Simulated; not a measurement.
Data sheet: BAs (DFT)

BAs:
```
CELL_PARAMETERS angstrom
      0.00000     2.36593     2.36593
      2.36593     0.00000     2.36593
      2.36593     2.36593     0.00000
ATOMIC_POSITIONS crystal
  B  0.75000 0.75000 0.75000
  As 0.00000 0.00000 0.00000
```

Space group F-43m (No. 216), zinc blende; conventional cell a = b = c = 4.7319 Å, α = β = γ = 90.00°.

Method: the unnamed program at the LDA level (PAW). The cell and atoms are relaxed at this level. Other levels are named where they apply.

Cell and energy:

- Volume per atom: 13.24 Å³
- Density: 5.37 g/cm³
- Formation energy from the elements (no fitted shifts): -0.042 eV/atom

Electronic structure:

Band gap: 1.11 eV (indirect)
Valence-band maximum: at Γ
Conduction-band minimum: on the Γ–X line, 80 % of the way from Γ (6 equivalent valleys)
Smallest direct gap on the standard path: 3.29 eV
Electron effective mass: 0.21, 0.21, 1.1 mₑ (principal values)
Hole effective mass, band 1 of 3 at the edge: 0.24 along [100], 1.9 along [110], 0.55 along [111] (mₑ)
Hole effective mass, band 2 of 3 at the edge: 0.23 along [100], 0.23 along [110], 0.55 along [111] (mₑ)
Hole effective mass, band 3 of 3 at the edge: 0.23 along [100], 0.12 along [110], 0.11 along [111] (mₑ)

Mechanics:

- Bulk modulus (Birch–Murnaghan fit) = 147 GPa
- Pressure derivative B′ = 4.1
- Elastic constants (relaxed ions, GPa) = C11 = 290, C12 = 75.8, C44 = 156
- Mechanical stability = stable (all eigenvalues of C positive)
- Hill bulk and shear moduli = 147 and 134 GPa
- Young's modulus = 309 GPa
- Poisson's ratio = 0.15
- Debye temperature from the elastic constants = 691 K
- Piezoelectric stress constants (proper, relaxed ions, C/m²) = e14 = e25 = e36 = -0.15

Dielectric response:

- Electronic dielectric constant ε∞ (DFPT): 9.66
- Static dielectric constant ε0 (ions relaxed, cell fixed): 9.77
- Born charges (a third of the trace): B -0.54, As +0.54 e
- Largest static χ(2) component: 32 pm/V

Phonons:

- Highest zone-centre frequency (without LO–TO term) = 700 cm⁻¹
- Zone-centre stability = no imaginary mode at Γ
- Dynamical stability on the path = stable (no imaginary branch)
- Zero-point energy = 82.4 meV/atom
- Vibrational entropy at 300 K = 15.6 J/(K·mol of atoms)

Measured values beside these (the calculation is for a static lattice, so differences also hold thermal and zero-point effects unless the basis says static lattice):

| quantity | measured | LDA | basis and source |
|---|---|---|---|
| gap (eV) | 1.82 | 1.11 (no spin–orbit coupling) | indirect, absorption edge; room temperature; sources disagree; as given in Joon Sang Kang, Man Li, Huan Wu et al., Applied Physics Letters (2019), arXiv:1911.11281 |
| a (Å) | 4.777 | 4.732 | room temperature; as given in M J Lucero, T M Henderson, G E Scuseria, Journal of Physics Condensed Matter (2012), arXiv:1111.4515 |
| B₀ (GPa) | 142 | 147 | temperature not stated; as given in PMC11618452 (zinc blende boron arsenide), quoting Tian et al. |
| C11 (GPa) | 285 | 290 | room temperature; as given in Joon Sang Kang, Man Li, Huan Wu et al., Applied Physics Letters (2019), arXiv:1911.11281 |
| C12 (GPa) | 79.5 | 75.8 | room temperature; as given in Joon Sang Kang, Man Li, Huan Wu et al., Applied Physics Letters (2019), arXiv:1911.11281 |
| C44 (GPa) | 149 | 156 | room temperature; sources disagree; as given in Joon Sang Kang, Man Li, Huan Wu et al., Applied Physics Letters (2019), arXiv:1911.11281 |

Symmetry was held in the LDA relaxation. Signs of piezoelectric constants follow the polarity of the cell as given. The references are the lowest solids computed at this level, not always the standard phases. Spin–orbit coupling is left out wherever it is not named.

Potentials: the earlier of the program's two PAW sets. The files were generated under PBE; for other functionals the program regenerates the frozen cores, and for LDA and PBEsol the local potential too.
